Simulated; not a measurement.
A calculation on fluorite CaF₂ returned lattice constant a 5.469 Å, cohesive energy 5.48 eV/atom, band gap 7.28 eV.

For reference: lattice constant a 5.466 Å (measured, temperature not stated, no zero-point or thermal correction; as tabulated in Råsander and Moram (2015), arXiv:1505.02379); cohesive energy 5.43 ± 0.03 eV/atom (worked out here from tabulated enthalpies at 298 K, copied from a table, unchecked, brought to a static lattice with a Debye model, atoms in their spin–orbit ground levels; inputs from the CRC Handbook); band gap 11.8 eV (measured, temperature not stated, no zero-point or thermal correction, indirect, our sources range from 11.80 to 12.00; as tabulated in Cadelano and Cappellini (2011), arXiv:1107.5962).

Q: Which level of theory produced these numbers?
A. r²SCAN+rVV10
B. r²SCAN-D4
C. LC-ωPBE
D. PBE-D3(BJ)

A: D, PBE-D3(BJ)

The others give: r²SCAN+rVV10 5.417 Å, 5.62 eV/atom, 7.97 eV; LC-ωPBE 5.479 Å, 5.42 eV/atom, 14.91 eV; r²SCAN-D4 5.429 Å, 5.57 eV/atom, 8.07 eV.

Unless a cell is named, each level is at its own relaxed cell (LC-ωPBE 13.71, PBE-D3(BJ) 13.63, r²SCAN-D4 13.33, r²SCAN+rVV10 13.25 Å³/atom).

Density-functional gaps are differences of (generalised) Kohn–Sham levels.

The program's density-functional and Hartree–Fock values are scalar-relativistic unless marked +SOC, with PAW data made under PBE.
